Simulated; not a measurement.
**CH2 (triplet): correlated methods under varied settings at distance C1–H2 = 3.598 Å**

What do other methods and options give for CH2 (triplet) at this geometry, and how long do they take?

Computed with an electronic-structure code, Gaussian basis. Level: the settings change from run to run.

20 further runs of the same task are left out: 13 that didn't finish, 7 set aside as unsound or not needed.

## (1) The system

The geometry derives from a PBE0/def2-TZVP stationary point (not a proven minimum). One bond is set to the value named and the two fragments are kept rigid.

3 atoms, charge 0, spin multiplicity 3.

Atoms are counted from 1 here; the program's logs count them from 0.

Bond lengths: C1–H3 1.079 Å.

## (2) MRCISD+Q(relaxed)(4,3)/cc-pVDZ

in.yaml

```yaml
crystal:
  periodic: [false, false, false]
  atoms:
    - {symbol: C, position_ang: [0.000000, -0.129103, 0.167129]}
    - {symbol: H, position_ang: [0.000000, 1.253040, -3.154811]}
    - {symbol: H, position_ang: [0.000000, 0.285365, 1.163290]}
basis:
  gaussian: {orbitals: cc-pVDZ}
magnetization: {spin_polarized: false, initial_magnetization: 2}
correlation: {method: fic_mrcisd_q_relaxed, electrons: valence, active_space: {window: {electrons: 4, orbitals: 3}, states: [{multiplicity: 3, weights: [0.5, 1]}], root: 1}}
scf: {lower_state_search: off}
```

Command:

```bash
$ dft run in.yaml --threads 1 --pin off --events-out ev --progress --plain --max-ram 2393MiB
```

What it wrote, cut to the lines that bear on the results:

```text
Functional definition: HF
  name "HF"
  cite "Fock, Z. Phys. 61, 126 (1930) doi:10.1007/BF01340294"
  parent pbe
[...]
383 factors; integrals over basis functions are off by at most 2.1e-7 eV
[...]
mean field -1054.90659334 eV, -38.7671022640 hartree, gradient 2.8e-6 eV, S^2 2.000000; 0 other end points of the search recorded, 0 dependent functions left out
reference -1054.90659334 eV, -38.7671022640 hartree; 5, 3 occupied and 19, 21 virtual orbitals, 383 factors
state -1054.82555664 eV, -38.7641242202 hartree
state -1051.42196869 eV, -38.6390446700 hartree
contracted CI cycle   1: correlation 0.00000000 eV, 0.0000000000 hartree, residual 1.34e1 eV
contracted CI cycle   2: correlation -2.79768453 eV, -0.1028130103 hartree, residual 2.28e0 eV
contracted CI cycle   3: correlation -2.91731621 eV, -0.1072093932 hartree, residual 8.08e-1 eV
contracted CI cycle   4: correlation -2.93527776 eV, -0.1078694682 hartree, residual 4.11e-1 eV
contracted CI cycle   5: correlation -2.93990467 eV, -0.1080395039 hartree, residual 2.45e-1 eV
contracted CI cycle   6: correlation -2.94168633 eV, -0.1081049788 hartree, residual 1.26e-1 eV
contracted CI cycle   7: correlation -2.94204645 eV, -0.1081182129 hartree, residual 3.86e-2 eV
contracted CI cycle   8: correlation -2.94207081 eV, -0.1081191082 hartree, residual 9.35e-3 eV
contracted CI cycle   9: correlation -2.94207229 eV, -0.1081191624 hartree, residual 2.90e-3 eV
[...]
contracted CI cycle  10: correlation -2.91553488 eV, -0.1071439306 hartree, residual 9.49e-2 eV
contracted CI cycle  11: correlation -2.91523073 eV, -0.1071327535 hartree, residual 5.50e-2 eV
contracted CI cycle  12: correlation -2.91527615 eV, -0.1071344226 hartree, residual 1.76e-2 eV
contracted CI cycle  13: correlation -2.91528235 eV, -0.1071346504 hartree, residual 7.44e-3 eV
contracted CI cycle  14: correlation -2.91528374 eV, -0.1071347013 hartree, residual 3.69e-3 eV
contracted CI cycle  15: correlation -2.91528416 eV, -0.1071347168 hartree, residual 2.07e-3 eV
contracted CI cycle  16: correlation -2.91528427 eV, -0.1071347209 hartree, residual 1.24e-3 eV
contracted CI cycle  17: correlation -2.91528432 eV, -0.1071347228 hartree, residual 1.08e-3 eV
contracted CI cycle  18: correlation -2.91528436 eV, -0.1071347242 hartree, residual 8.13e-4 eV
contracted CI cycle  19: correlation -2.91528438 eV, -0.1071347248 hartree, residual 3.59e-4 eV
contracted CI cycle  20: correlation -2.91528438 eV, -0.1071347249 hartree, residual 1.38e-4 eV
contracted CI cycle  21: correlation -2.91528438 eV, -0.1071347249 hartree, residual 6.18e-5 eV
contracted CI cycle  22: correlation -2.91528438 eV, -0.1071347249 hartree, residual 5.40e-5 eV
contracted CI cycle  23: correlation -2.91528438 eV, -0.1071347250 hartree, residual 3.34e-4 eV
contracted CI cycle  24: correlation -2.91528438 eV, -0.1071347249 hartree, residual 8.62e-5 eV
state -1051.42196869 eV, -38.6390446700 hartree; corrected -1054.75985282 eV, -38.7617096493 hartree
Total energy: -1054.75985282 eV, -38.7617096493 hartree
Checks for a lower state left out: stability, starts, cluster_reference, orbital_swaps, neighbouring_geometries, increment
```

Run time: 0.48 s. Hardware: 1 thread of Arm Neoverse V1, shared host.


## (3) CCSD/cc-pVDZ

in.yaml

```yaml
crystal:
  periodic: [false, false, false]
  atoms:
    - {symbol: C, position_ang: [0.000000, -0.129103, 0.167129]}
    - {symbol: H, position_ang: [0.000000, 1.253040, -3.154811]}
    - {symbol: H, position_ang: [0.000000, 0.285365, 1.163290]}
basis:
  gaussian: {orbitals: cc-pVDZ}
magnetization: {spin_polarized: true, initial_magnetization: 2}
hamiltonian: {xc: {name: PBE}}
correlation: {method: ccsd, electrons: all}
```

Launched as before.

What it wrote, cut to the lines that bear on the results:

```text
Functional definition: PBE
  name "PBE"
  cite "Perdew, Burke & Ernzerhof, Phys. Rev. Lett. 77, 3865 (1996) doi:10.1103/PhysRevLett.77.3865"
  parent pbe
[...]
221 factors; integrals over basis functions are off by at most 7.0e-4 eV
[...]
mean field -1058.92492854 eV, -38.9147733589 hartree, gradient 1.3e-9 eV, S^2 2.145687; 10 other end points of the search recorded, 0 dependent functions left out
reference -1054.93486211 eV, -38.7681411218 hartree; 5, 3 occupied and 19, 21 virtual orbitals, 221 factors
second order -2.17130299 eV of doubles, -0.10900560 eV of singles
cycle   1  -2.69645420 eV  change   -4.2e-1 eV  update   4.6e-2
[...]
cycle  20  -2.95017127 eV  change   -2.8e-8 eV  update   7.3e-6
Total energy: -1057.88503338 eV, -38.8765579164 hartree
```

Wall time 3.9 s (1 thread of Arm Neoverse V1, shared host).

From the report: ⟨S²⟩ of the determinant 2.146 (pure triplet: 2.00); correlation -2.9502 eV; T1 0.054; largest double amplitude 0.08. The orbitals are Kohn-Sham ones, so correlation energy and T1 don't compare with those on Hartree-Fock orbitals.

## (4) BCCD(T) on ROHF/aug-cc-pVDZ

in.yaml

```yaml
crystal:
  periodic: [false, false, false]
  atoms:
    - {symbol: C, position_ang: [0.000000, -0.129103, 0.167129]}
    - {symbol: H, position_ang: [0.000000, 1.253040, -3.154811]}
    - {symbol: H, position_ang: [0.000000, 0.285365, 1.163290]}
basis:
  gaussian: {orbitals: aug-cc-pVDZ}
magnetization: {spin_polarized: false, initial_magnetization: 2}
correlation: {method: bccd_t, electrons: outside_noble_gas}
```

The command is unchanged.

What it wrote, cut to the lines that bear on the results:

```text
Functional definition: HF
  name "HF"
  cite "Fock, Z. Phys. 61, 126 (1930) doi:10.1007/BF01340294"
  parent pbe
[...]
408 factors; integrals over basis functions are off by at most 5.0e-4 eV
[...]
mean field -1054.97900368 eV, -38.7697632946 hartree, gradient 1.9e-6 eV, S^2 2.000000; 10 other end points of the search recorded, 0 dependent functions left out
[...]
determinant -1054.97900368 eV, -38.7697632946 hartree, with singles and doubles -1058.04951525 eV, -38.8826025136 hartree
determinant -1054.97454722 eV, -38.7695995228 hartree, with singles and doubles -1058.04521011 eV, -38.8824443028 hartree
determinant -1051.58675343 eV, -38.6451003975 hartree, with singles and doubles -1054.75063873 eV, -38.7613710377 hartree
determinant -1051.58290909 eV, -38.6449591205 hartree, with singles and doubles -1054.74781963 eV, -38.7612674375 hartree
determinant -1054.97900368 eV, -38.7697632946 hartree, with singles and doubles -1058.04364795 eV, -38.8823868945 hartree
determinant -1054.97454722 eV, -38.7695995228 hartree, with singles and doubles -1058.03953069 eV, -38.8822355880 hartree
unrestricted determinant -1055.29628811 eV, -38.7814232826 hartree, S^2 3.0016
1 core orbitals not correlated: weight in the atoms' cores, before any rotation towards them, 1.000 or more for the frozen orbitals, at most 0.000 for the correlated occupied ones
reference -1054.97900368 eV, -38.7697632946 hartree; 4, 2 occupied and 36, 38 virtual orbitals, 408 factors
second order -2.28684314 eV of doubles, -0.07094900 eV of singles
cycle   1  -3.06573576 eV  change   -1.1e-3 eV  update   1.7e-3
[...]
cycle  12  -3.06463860 eV  change   -1.8e-6 eV  update   4.7e-6
perturbative correction -0.06316198 eV, -0.0023211601 hartree
Total energy: -1058.10680426 eV, -38.8847078459 hartree
```

Run time: 3.3 s. Hardware: 1 thread of Arm Neoverse V1, shared host.

From the report: correlation -3.1278 eV; largest double amplitude 0.04.

## (5) CCSDT(Q) on UHF/cc-pVDZ

in.yaml

```yaml
crystal:
  periodic: [false, false, false]
  atoms:
    - {symbol: C, position_ang: [0.000000, -0.129103, 0.167129]}
    - {symbol: H, position_ang: [0.000000, 1.253040, -3.154811]}
    - {symbol: H, position_ang: [0.000000, 0.285365, 1.163290]}
basis:
  gaussian: {orbitals: cc-pVDZ}
magnetization: {spin_polarized: true, initial_magnetization: 2}
correlation: {method: ccsdt_q, electrons: outside_noble_gas, diis_vectors: 1}
```

The command is unchanged.

What it wrote, cut to the lines that bear on the results:

```text
Functional definition: HF
  name "HF"
  cite "Fock, Z. Phys. 61, 126 (1930) doi:10.1007/BF01340294"
  parent pbe
[...]
383 factors; integrals over basis functions are off by at most 2.1e-7 eV
[...]
mean field -1055.27309303 eV, -38.7805708792 hartree, gradient 2.1e-6 eV, S^2 3.001510; 13 other end points of the search recorded, 0 dependent functions left out
determinant -1055.27309303 eV, -38.7805708792 hartree, with singles and doubles -1057.35588490 eV, -38.8571120684 hartree
determinant -1055.10883471 eV, -38.7745344970 hartree, with singles and doubles -1057.79253470 eV, -38.8731586526 hartree
determinant -1055.10118792 eV, -38.7742534827 hartree, with singles and doubles -1057.78949393 eV, -38.8730469066 hartree
determinant -1055.00987841 eV, -38.7708979202 hartree, with singles and doubles -1057.84955889 eV, -38.8752542531 hartree
[...]
determinant -1055.10883471 eV, -38.7745344970 hartree, with singles and doubles -1057.83956358 eV, -38.8748869322 hartree
determinant -1055.10118792 eV, -38.7742534827 hartree, with singles and doubles -1057.83920160 eV, -38.8748736297 hartree
determinant -1055.00987841 eV, -38.7708979202 hartree, with singles and doubles -1057.84991377 eV, -38.8752672945 hartree
determinant -1055.00579749 eV, -38.7707479492 hartree, with singles and doubles -1057.84572941 eV, -38.8751135223 hartree
1 core orbitals not correlated: weight in the atoms' cores, before any rotation towards them, 1.000 or more for the frozen orbitals, at most 0.000 for the correlated occupied ones
reference -1055.00987841 eV, -38.7708979202 hartree; 4, 2 occupied and 19, 21 virtual orbitals, 383 factors
second order -2.14561215 eV of doubles, -0.00000000 eV of singles
cycle   1  -2.60745397 eV  change   -4.6e-1 eV  update   5.2e-2
[...]
cycle 198  -2.90211797 eV  change   -1.8e-8 eV  update   6.3e-7
perturbative correction -0.00164476 eV, -0.0000604440 hartree
Total energy: -1057.91364114 eV, -38.8776092324 hartree
```

It took 8.5 s on 1 thread of Arm Neoverse V1, shared host.

From the report: ⟨S²⟩ of the determinant 2.007 (pure triplet: 2.00); correlation -2.9038 eV; T1 0.010; largest double amplitude 0.09.

## (6) BCCD on ROHF/cc-pVTZ-DK

in.yaml

```yaml
crystal:
  periodic: [false, false, false]
  atoms:
    - {symbol: C, position_ang: [0.000000, -0.129103, 0.167129]}
    - {symbol: H, position_ang: [0.000000, 1.253040, -3.154811]}
    - {symbol: H, position_ang: [0.000000, 0.285365, 1.163290]}
basis:
  gaussian: {orbitals: cc-pVTZ-DK}
magnetization: {spin_polarized: false, initial_magnetization: 2}
correlation: {method: bccd, electrons: outside_noble_gas}
scf: {omitted_lower_state_checks: [cluster_reference]}
output: {forces: true}
```

The command is unchanged.

What it wrote, cut to the lines that bear on the results:

```text
Functional definition: HF
  name "HF"
  cite "Fock, Z. Phys. 61, 126 (1930) doi:10.1007/BF01340294"
  parent pbe
[...]
320 factors; integrals over basis functions are off by at most 7.0e-4 eV
[...]
mean field -1055.56382266 eV, -38.7912549958 hartree, gradient 2.5e-6 eV, S^2 2.000000; 6 other end points of the search recorded, 0 dependent functions left out
1 core orbitals not correlated: weight in the atoms' cores, before any rotation towards them, 1.000 or more for the frozen orbitals, at most 0.000 for the correlated occupied ones
reference -1055.56382266 eV, -38.7912549958 hartree; 4, 2 occupied and 53, 55 virtual orbitals, 320 factors
second order -2.80132836 eV of doubles, -0.07689995 eV of singles
cycle   1  -3.32235105 eV  change   -4.4e-1 eV  update   4.8e-2
[...]
cycle   8  -3.52556069 eV  change  -3.3e-10 eV  update   1.4e-9
[...]
Total energy: -1059.08938335 eV, -38.9208169616 hartree
Relativity: scalar
Atom 0 at     0.000000    -0.129103     0.167129 Å, force     0.000000    -0.509121    -1.219776 eV/Å
Atom 1 at     0.000000     1.253040    -3.154811 Å, force    -0.000000    -0.000034     0.001814 eV/Å
Atom 2 at     0.000000     0.285365     1.163290 Å, force    -0.000000     0.509155     1.217962 eV/Å
Dipole moment:     0.000000     0.116548     0.294291 e Å
Checks for a lower state left out: cluster_reference
```

Wall time 11 s (1 thread of Arm Neoverse V1, shared host); peak memory 0.31 GiB.

From the report: correlation -3.5256 eV; largest double amplitude 0.07.

## (7) The runs in one table

Where basis and cores are those of an earlier FCI/cc-pVDZ run (-1057.9135 eV), and the state is the same kind, the miss against it is given.

```
                                                        level         correlated  functions  energy (eV)  from FCI (meV)    time
MRCISD+Q(relaxed)(4,3)/cc-pVDZ (excited root 1 of an average)            valence         24   -1054.7599                  0.48 s
                               CCSD/cc-pVDZ (on PBE orbitals)                all         24   -1057.8850                   3.9 s
                                  BCCD(T) on ROHF/aug-cc-pVDZ  outside noble gas         41   -1058.1068                   3.3 s
                                      CCSDT(Q) on UHF/cc-pVDZ  outside noble gas         24   -1057.9136            -0.1   8.5 s
                                      BCCD on ROHF/cc-pVTZ-DK  outside noble gas         58   -1059.0894                    11 s
```

## (8) Summary of results

| quantity | value |
| --- | --- |
| runs | 5 |
| quickest | MRCISD+Q(relaxed)(4,3)/cc-pVDZ (excited root 1 of an average), 0.48 s |
| slowest | BCCD on ROHF/cc-pVTZ-DK, 11 s |

Total energies in different bases, with other cores or another treatment of relativity can't be set against each other. BCCD on ROHF/cc-pVTZ-DK took 22 times as long as MRCISD+Q(relaxed)(4,3)/cc-pVDZ (excited root 1 of an average); the jobs differ in more than the method.
